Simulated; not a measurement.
# SiH₄S (triplet): one geometry, many settings at distance Si1–H5 along a hydrogen transfer = 1.485 Å

Aim: run SiH₄S (triplet) at one geometry under a spread of methods and options, and see what each costs and gives.

Program: an electronic-structure code, Gaussian basis. Level of theory: the settings change from run to run. These are calculated values, not measurements.

11 further runs of the same task are left out: 1 for a mislabelled method, 7 that didn't finish, 3 set aside as unsound or not needed.

## Step 1: The system

The geometry derives from fragments relaxed apart (PBE0/def2-TZVP) and kept rigid, so it is no stationary point. A hydrogen atom is moved between rigid fragments.

6 atoms, charge 0, spin multiplicity 3.

Atoms are counted from 1 here; the program's logs count them from 0.

Bond lengths: Si1–H2 1.485 Å, Si1–H3 1.485 Å, Si1–H4 1.485 Å, Si1–H5 1.485 Å. Angles: H2–Si1–H3 109.5°, H2–Si1–H4 109.5°, H2–Si1–H5 109.5°, H3–Si1–H4 109.5°, H3–Si1–H5 109.5°, H4–Si1–H5 109.5°.

## Step 2: CCSD on UHF/cc-pVDZ

File in.yaml:

```yaml
crystal:
  periodic: [false, false, false]
  atoms:
    - {symbol: Si, position_ang: [-1.843498, 0.000000, 0.000000]}
    - {symbol: H, position_ang: [-2.338370, 1.399708, 0.000001]}
    - {symbol: H, position_ang: [-2.338369, -0.699854, 1.212183]}
    - {symbol: H, position_ang: [-2.338370, -0.699854, -1.212182]}
    - {symbol: H, position_ang: [-0.358883, 0.000000, 0.000000]}
    - {symbol: S, position_ang: [1.846502, 0.000000, 0.000000]}
basis:
  gaussian: {orbitals: cc-pVDZ, point_charges: [{charge: 1.00, position_ang: [5.318, 0.054, 0.765]}]}
magnetization: {spin_polarized: true, initial_magnetization: 2}
correlation: {method: ccsd, electrons: outside_noble_gas}
scf: {omitted_lower_state_checks: [cluster_reference]}
```

On the command line:

```sh
$ dft run in.yaml --threads 1 --pin off --events-out ev --progress --plain --max-ram 2393MiB
```

What it wrote, shortened:

```text
Functional definition: HF
  name "HF"
  cite "Fock, Z. Phys. 61, 126 (1930) doi:10.1007/BF01340294"
  parent pbe
[...]
545 factors; integrals over basis functions are off by at most 1.2e-3 eV
[...]
mean field -18741.40334157 eV, -688.7338694233 hartree, gradient 1.5e-6 eV, S^2 2.008819; 8 other end points of the search recorded, 0 dependent functions left out
10 core orbitals not correlated: weight in the atoms' cores, before any rotation towards them, 1.000 or more for the frozen orbitals, at most 0.000 for the correlated occupied ones
reference -18741.40334157 eV, -688.7338694233 hartree; 8, 6 occupied and 38, 40 virtual orbitals, 545 factors
second order -5.57924188 eV of doubles, -0.00000000 eV of singles
cycle   1  -6.58247743 eV  change    -1.0e0 eV  update   6.8e-2
[...]
cycle  15  -6.92009364 eV  change   -3.1e-7 eV  update   2.2e-6
Total energy: -18748.32343521 eV, -688.9881781739 hartree
Checks for a lower state left out: cluster_reference
```

Run time: 3 s. Hardware: 1 thread of Arm Neoverse V2, shared host.

From the report: ⟨S²⟩ of the determinant 2.009 (pure triplet: 2.00); correlation -6.9201 eV; T1 0.012; largest double amplitude 0.04.

## Step 3: BCCD on ROHF/cc-pVDZ

Edit in.yaml of step 2 so:

```diff
@@ -10,5 +10,5 @@
 basis:
-  gaussian: {orbitals: cc-pVDZ, point_charges: [{charge: 1.00, position_ang: [5.318, 0.054, 0.765]}]}
-magnetization: {spin_polarized: true, initial_magnetization: 2}
-correlation: {method: ccsd, electrons: outside_noble_gas}
-scf: {omitted_lower_state_checks: [cluster_reference]}
+  gaussian: {orbitals: cc-pVDZ}
+magnetization: {spin_polarized: false, initial_magnetization: 2}
+correlation: {method: bccd, electrons: valence}
+accuracy: high
```

Same command.

What it wrote, shortened:

```text
Functional definition: HF
  name "HF"
  cite "Fock, Z. Phys. 61, 126 (1930) doi:10.1007/BF01340294"
  parent pbe
[...]
1234 factors; integrals over basis functions are off by at most 3.6e-9 eV
[...]
mean field -18741.17222636 eV, -688.7253760958 hartree, gradient 2.0e-8 eV, S^2 2.000000; 10 other end points of the search recorded, 0 dependent functions left out
[...]
determinant -18741.17222636 eV, -688.7253760958 hartree, with singles and doubles -18748.19916766 eV, -688.9836114258 hartree
determinant -18740.85370096 eV, -688.7136705035 hartree, with singles and doubles -18747.89079304 eV, -688.9722788674 hartree
determinant -18741.17222636 eV, -688.7253760958 hartree, with singles and doubles -18748.19911654 eV, -688.9836095471 hartree
determinant -18740.85370096 eV, -688.7136705035 hartree, with singles and doubles -18747.89062928 eV, -688.9722728493 hartree
10 core orbitals not correlated: weight in the atoms' cores, before any rotation towards them, 1.000 or more for the frozen orbitals, at most 0.000 for the correlated occupied ones
reference -18741.17222636 eV, -688.7253760958 hartree; 8, 6 occupied and 38, 40 virtual orbitals, 1234 factors
second order -5.63194943 eV of doubles, -0.07745565 eV of singles
cycle   1  -7.02629239 eV  change    6.0e-4 eV  update   2.2e-3
[...]
cycle  22  -7.02500735 eV  change  -3.7e-10 eV  update   1.0e-9
Total energy: -18748.19723371 eV, -688.9835403542 hartree
```

Wall time 13 s (1 thread of Arm Neoverse V2, shared host); peak memory 0.29 GiB.

From the report: correlation -7.0250 eV; largest double amplitude 0.04.

## Step 4: CCSD(T) on ROHF/6-31G*

Edit in.yaml of step 3 so:

```diff
@@ -10,5 +10,6 @@
 basis:
-  gaussian: {orbitals: cc-pVDZ}
+  gaussian: {orbitals: "6-31G*"}
 magnetization: {spin_polarized: false, initial_magnetization: 2}
-correlation: {method: bccd, electrons: valence}
-accuracy: high
+correlation: {method: ccsd_t, electrons: outside_noble_gas}
+scf: {lower_state_search: off}
+output: {forces: true}
```

The command is unchanged.

What it wrote, shortened:

```text
Functional definition: HF
  name "HF"
  cite "Fock, Z. Phys. 61, 126 (1930) doi:10.1007/BF01340294"
  parent pbe
[...]
459 factors; integrals over basis functions are off by at most 7.8e-4 eV
[...]
mean field -18740.13995385 eV, -688.6874407808 hartree, gradient 6.0e-6 eV, S^2 2.000000; 0 other end points of the search recorded, 0 dependent functions left out
10 core orbitals not correlated: weight in the atoms' cores, before any rotation towards them, 1.000 or more for the frozen orbitals, at most 0.000 for the correlated occupied ones
reference -18740.13995385 eV, -688.6874407808 hartree; 8, 6 occupied and 28, 30 virtual orbitals, 459 factors
second order -4.48506667 eV of doubles, -0.07406586 eV of singles
cycle   1  -5.39128640 eV  change   -8.3e-1 eV  update   6.6e-2
[...]
cycle  10  -5.70145565 eV  change    1.1e-9 eV  update   1.1e-9
perturbative correction -0.10125488 eV, -0.0037210481 hartree
[...]
Total energy: -18745.94266437 eV, -688.9006864593 hartree
Atom 0 at    -1.843498     0.000000     0.000000 Å, force    -0.287494     0.010947     0.000000 eV/Å
Atom 1 at    -2.338370     1.399708     0.000001 Å, force    -0.015956     0.116442     0.000000 eV/Å
Atom 2 at    -2.338369    -0.699854     1.212183 Å, force    -0.012405    -0.062383     0.104102 eV/Å
Atom 3 at    -2.338370    -0.699854    -1.212182 Å, force    -0.012405    -0.062383    -0.104102 eV/Å
Atom 4 at    -0.358883     0.000000     0.000000 Å, force    -0.208580    -0.000268     0.000000 eV/Å
Atom 5 at     1.846502     0.000000     0.000000 Å, force     0.536841    -0.002356    -0.000000 eV/Å
Dipole moment:    -0.102073    -0.000149     0.000000 e Å
Checks for a lower state left out: starts, cluster_reference, orbital_swaps, neighbouring_geometries, increment
```

Wall time 5.5 s (1 thread of Arm Neoverse V2, shared host).

From the report: correlation -5.8027 eV; T1 0.015; largest double amplitude 0.04.

## Step 5: MP2 on ROHF/6-31G*

Edit in.yaml of step 4 so:

```diff
@@ -12,4 +12,3 @@
 magnetization: {spin_polarized: false, initial_magnetization: 2}
-correlation: {method: ccsd_t, electrons: outside_noble_gas}
+correlation: {method: mp2, electrons: outside_noble_gas}
 scf: {lower_state_search: off}
-output: {forces: true}
```

The command is unchanged.

What it wrote, shortened:

```text
Functional definition: HF
  name "HF"
  cite "Fock, Z. Phys. 61, 126 (1930) doi:10.1007/BF01340294"
  parent pbe
[...]
459 factors; integrals over basis functions are off by at most 7.8e-4 eV
[...]
mean field -18740.13995385 eV, -688.6874407808 hartree, gradient 6.0e-6 eV, S^2 2.000000; 0 other end points of the search recorded, 0 dependent functions left out
10 core orbitals not correlated: weight in the atoms' cores, before any rotation towards them, 1.000 or more for the frozen orbitals, at most 0.000 for the correlated occupied ones
reference -18740.13995385 eV, -688.6874407808 hartree; 8, 6 occupied and 28, 30 virtual orbitals, 459 factors
second order -4.48506667 eV of doubles, -0.07406586 eV of singles
Total energy: -18744.69908638 eV, -688.8549858110 hartree
Checks for a lower state left out: stability, starts, cluster_reference, orbital_swaps, neighbouring_geometries, increment
```

Wall time 0.27 s (1 thread of Arm Neoverse V2, shared host).

## Step 6: NEVPT4(SD)(2,3)/STO-3G

Edit in.yaml of step 5 so:

```diff
@@ -10,5 +10,4 @@
 basis:
-  gaussian: {orbitals: "6-31G*"}
+  gaussian: {orbitals: STO-3G}
 magnetization: {spin_polarized: false, initial_magnetization: 2}
-correlation: {method: mp2, electrons: outside_noble_gas}
-scf: {lower_state_search: off}
+correlation: {method: fic_nevpt4_sd, electrons: all, active_space: {window: {electrons: 2, orbitals: 3}}}
```

The command is unchanged.

What it wrote, shortened:

```text
Functional definition: HF
  name "HF"
  cite "Fock, Z. Phys. 61, 126 (1930) doi:10.1007/BF01340294"
  parent pbe
[...]
234 factors; integrals over basis functions are off by at most 3.2e-5 eV
[...]
mean field -18531.85110811 eV, -681.0329668832 hartree, gradient 2.5e-6 eV, S^2 2.000000; 11 other end points of the search recorded, 0 dependent functions left out
reference -18531.85110811 eV, -681.0329668832 hartree; 18, 16 occupied and 4, 6 virtual orbitals, 234 factors
state -18531.85110811 eV, -681.0329668832 hartree
state -18531.85110811 eV, -681.0329668832 hartree; corrected -18533.80261919 eV, -681.1046835926 hartree
WARN: 1 active orbitals are nearly empty or full. The corrections depend on them more than the energy does, and are more stable in an active space without them
Total energy: -18533.80261919 eV, -681.1046835926 hartree
```

Wall time 0.69 s (1 thread of Arm Neoverse V2, shared host).

From the report: 4 determinants; active occupations 1.00, 1.00, 0.00. The report marks this result as in doubt.

## Step 7: CCSD/STO-3G

Edit in.yaml of step 6 so:

```diff
@@ -12,2 +12,5 @@
 magnetization: {spin_polarized: false, initial_magnetization: 2}
-correlation: {method: fic_nevpt4_sd, electrons: all, active_space: {window: {electrons: 2, orbitals: 3}}}
+hamiltonian: {xc: {name: r2SCAN}}
+correlation: {method: ccsd, electrons: outside_noble_gas}
+scf: {lower_state_search: off}
+output: {forces: true}
```

Launched as before.

What it wrote, shortened:

```text
Functional definition: r2SCAN
  name "r2SCAN"
  cite "Furness, Kaplan, Ning, Perdew & Sun, J. Phys. Chem. Lett. 11, 8208 (2020) doi:10.1021/acs.jpclett.0c02405"
  cite "Furness, Kaplan, Ning, Perdew & Sun, J. Phys. Chem. Lett. 11, 9248 (2020) doi:10.1021/acs.jpclett.0c03077"
  parent r2scan
[...]
234 factors; integrals over basis functions are off by at most 3.2e-5 eV
[...]
mean field -18562.15905606 eV, -682.1467634269 hartree, gradient 2.7e-11 eV, S^2 2.000000; 0 other end points of the search recorded, 0 dependent functions left out
10 core orbitals not correlated: weight in the atoms' cores, before any rotation towards them, 0.999 or more for the frozen orbitals, at most 0.000 for the correlated occupied ones
reference -18531.64863809 eV, -681.0255262471 hartree; 8, 6 occupied and 4, 6 virtual orbitals, 234 factors
second order -1.31379671 eV of doubles, -0.09990618 eV of singles
cycle   1  -1.83833627 eV  change   -4.3e-1 eV  update   5.4e-2
[...]
cycle  11  -2.07151298 eV  change   1.9e-10 eV  update   1.0e-9
[...]
Total energy: -18533.72015106 eV, -681.1016529448 hartree
Atom 0 at    -1.843498     0.000000     0.000000 Å, force    -0.234315    -0.000735    -0.000158 eV/Å
Atom 1 at    -2.338370     1.399708     0.000001 Å, force     0.297401    -0.869294    -0.000135 eV/Å
Atom 2 at    -2.338369    -0.699854     1.212183 Å, force     0.295879     0.434538    -0.753862 eV/Å
Atom 3 at    -2.338370    -0.699854    -1.212182 Å, force     0.295448     0.434773     0.754000 eV/Å
Atom 4 at    -0.358883     0.000000     0.000000 Å, force    -1.248668     0.000095     0.000021 eV/Å
Atom 5 at     1.846502     0.000000     0.000000 Å, force     0.594255     0.000623     0.000134 eV/Å
Dipole moment:     0.011047    -0.000125    -0.000027 e Å
Checks for a lower state left out: starts, cluster_reference, orbital_swaps, neighbouring_geometries, increment
```

Wall time 12 s (1 thread of Arm Neoverse V2, shared host).

From the report: correlation -2.0715 eV; T1 0.015; largest double amplitude 0.08. The orbitals are Kohn-Sham ones, so correlation energy and T1 don't compare with those on Hartree-Fock orbitals.

## Step 8: MP2 on UHF/cc-pVDZ

Edit in.yaml of step 7 so:

```diff
@@ -10,7 +10,5 @@
 basis:
-  gaussian: {orbitals: STO-3G}
-magnetization: {spin_polarized: false, initial_magnetization: 2}
-hamiltonian: {xc: {name: r2SCAN}}
-correlation: {method: ccsd, electrons: outside_noble_gas}
-scf: {lower_state_search: off}
+  gaussian: {orbitals: cc-pVDZ}
+magnetization: {spin_polarized: true, initial_magnetization: 2}
+correlation: {method: mp2, electrons: outside_noble_gas}
 output: {forces: true}
```

Same command.

What it wrote, shortened:

```text
Functional definition: HF
  name "HF"
  cite "Fock, Z. Phys. 61, 126 (1930) doi:10.1007/BF01340294"
  parent pbe
[...]
545 factors; integrals over basis functions are off by at most 1.2e-3 eV
[...]
mean field -18741.28910424 eV, -688.7296712788 hartree, gradient 1.7e-9 eV, S^2 2.008650; 8 other end points of the search recorded, 0 dependent functions left out
10 core orbitals not correlated: weight in the atoms' cores, before any rotation towards them, 1.000 or more for the frozen orbitals, at most 0.000 for the correlated occupied ones
reference -18741.28910424 eV, -688.7296712788 hartree; 8, 6 occupied and 38, 40 virtual orbitals, 545 factors
second order -5.57073188 eV of doubles, -0.00000000 eV of singles
[...]
Total energy: -18746.85983612 eV, -688.9343918994 hartree
Atom 0 at    -1.843498     0.000000     0.000000 Å, force    -0.315209     0.012355     0.000000 eV/Å
Atom 1 at    -2.338370     1.399708     0.000001 Å, force     0.007878     0.042740     0.000000 eV/Å
Atom 2 at    -2.338369    -0.699854     1.212183 Å, force     0.011658    -0.026163     0.040864 eV/Å
Atom 3 at    -2.338370    -0.699854    -1.212182 Å, force     0.011658    -0.026163    -0.040864 eV/Å
Atom 4 at    -0.358883     0.000000     0.000000 Å, force    -0.202287    -0.000083     0.000000 eV/Å
Atom 5 at     1.846502     0.000000     0.000000 Å, force     0.486302    -0.002686    -0.000000 eV/Å
Dipole moment:    -0.087871    -0.000102     0.000000 e Å
```

Wall time 3.2 s (1 thread of Arm Neoverse V2, shared host).

From the report: ⟨S²⟩ of the determinant 2.009 (pure triplet: 2.00).

## Step 9: CISD/cc-pVDZ

Edit in.yaml of step 8 so:

```diff
@@ -11,4 +11,4 @@
   gaussian: {orbitals: cc-pVDZ}
-magnetization: {spin_polarized: true, initial_magnetization: 2}
-correlation: {method: mp2, electrons: outside_noble_gas}
-output: {forces: true}
+magnetization: {spin_polarized: false, initial_magnetization: 2}
+correlation: {active_space: {ras: {orbitals: [6, 2, 38], electrons: 14, max_holes: 2, max_particles: 2}, fixed_orbitals: true}}
+accuracy: high
```

The command is unchanged.

What it wrote:

```text
Functional definition: HF
  name "HF"
  cite "Fock, Z. Phys. 61, 126 (1930) doi:10.1007/BF01340294"
  parent pbe
  exchange = exact_x
  correlation = 0
1234 factors; integrals over basis functions are off by at most 3.6e-9 eV
mean field evaluation 1: about -18739.8703 eV, gradient 1.1e1 eV
mean field evaluation 2: about -18739.8793 eV, gradient 1.1e1 eV
mean field evaluation 4: about -18741.1652 eV, gradient 1.0e0 eV
mean field evaluation 8: about -18741.1722 eV, gradient 6.0e-4 eV
mean field evaluation 16: about -18741.1723 eV, gradient 4.6e-2 eV
mean field evaluation 32: about -18741.1719 eV, gradient 3.8e-2 eV
mean field evaluation 64: about -18740.9988 eV, gradient 1.7e0 eV
mean field evaluation 96: about -18741.1722 eV, gradient 1.1e-3 eV
mean field -18741.17222636 eV, -688.7253760958 hartree, gradient 2.0e-8 eV, S^2 2.000000; 8 other end points of the search recorded, 0 dependent functions left out
reference -18741.17222636 eV, -688.7253760958 hartree; 18, 16 occupied and 38, 40 virtual orbitals, 1234 factors
state -18747.57552989 eV, -688.9606931602 hartree
Total energy: -18747.57552989 eV, -688.9606931602 hartree
```

Run time: 10 s. Hardware: 1 thread of Arm Neoverse V2, shared host.

From the report: 226,262 determinants.

## Step 10: All runs side by side

Where basis and cores are those of an earlier UCCSDT(Q)/cc-pVDZ run (-18748.3422 eV), and the state is the same kind, the miss against it is given. † marks a result that the program doubts.

| level | correlated | functions | energy (eV) | from UCCSDT(Q) (meV) | time |
| --- | --- | --- | --- | --- | --- |
| CCSD on UHF/cc-pVDZ (beside a point charge) | outside noble gas | 56 | -18748.3234 |  | 3 s |
| BCCD on ROHF/cc-pVDZ | valence | 56 | -18748.1972 | 145.0 | 13 s |
| CCSD(T) on ROHF/6-31G* | outside noble gas | 46 | -18745.9427 |  | 5.5 s |
| MP2 on ROHF/6-31G* | outside noble gas | 46 | -18744.6991 |  | 0.27 s |
| NEVPT4(SD)(2,3)/STO-3G † | all | 22 | -18533.8026 |  | 0.69 s |
| CCSD/STO-3G (on r2SCAN orbitals) | outside noble gas | 22 | -18533.7202 |  | 12 s |
| MP2 on UHF/cc-pVDZ | outside noble gas | 56 | -18746.8598 | 1482.4 | 3.2 s |
| CISD/cc-pVDZ | outside noble gas | 56 | -18747.5755 | 766.7 | 10 s |

## Step 11: What came out

| quantity | value |
| --- | --- |
| runs | 8 |
| quickest | MP2 on ROHF/6-31G*, 0.27 s |
| slowest | BCCD on ROHF/cc-pVDZ, 13 s |

Total energies in different bases, with other cores or another treatment of relativity can't be set against each other. BCCD on ROHF/cc-pVDZ took 48 times as long as MP2 on ROHF/6-31G*; the jobs differ in more than the method. Among the correlated runs with a miss given, it spans +145 to +1482 meV.
